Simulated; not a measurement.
We consider antifluorite Mg2Sn, described by r²SCAN0 (PAW).

Run with plane-wave cutoff 520 eV, 6×6×6 k mesh, Fermi–Dirac smearing 0.01 eV, scalar-relativistic PAW data made under PBE.

The cell is scaled about its equilibrium volume:

| V (Å³/atom) | P (GPa) | direct gap at Γ (eV) | smallest gap on the k mesh (eV) |
|---|---|---|---|
| 24.173 | 2.82 | 3.354 | 1.148 |
| 24.809 | 1.35 | 3.178 | 1.089 |
| 25.710 | -0.44 | 2.938 | 1.009 |
| 26.081 | -1.09 | 2.842 | 0.978 |
| 26.718 | -2.10 | 2.683 | 0.925 |

The fundamental gap (1.03 eV at the equilibrium volume, on the SCF mesh) lies elsewhere than Γ–Γ.

Measured, for comparison: band gap 0.36 eV (temperature not stated, no zero-point or thermal correction, indirect, Γ–X; as tabulated in Ryu et al. (2019), arXiv:1905.06140).

Spin–orbit coupling is not included.

The program is a code for electronic structure.
